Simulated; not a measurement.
Q: AlFe (CsCl type, space group No. 221) is relaxed with the unnamed program at the PBE level (PAW). What lattice parameters of the conventional cell result?

A: a = 2.874 Å.

These are the values of the symmetrised cell.

Measured, for comparison: a (Å) 2.910 [room temperature; as given in Yibo Liu, Huizi Liu, Changzeng Fan et al., IUCrData (2023), doi:10.1107/s2414314623010659] against 2.874. The calculation is for a static lattice.

Space group Pm-3m (CsCl type). The PBE relaxation kept the symmetry of its start. The final state is ferromagnetic, chosen from 4 collinear starts compared on coarse meshes (ties went to the first, and starts can fall back to one state), not a proven ground state.

Potentials: the later of the program's two PAW sets.
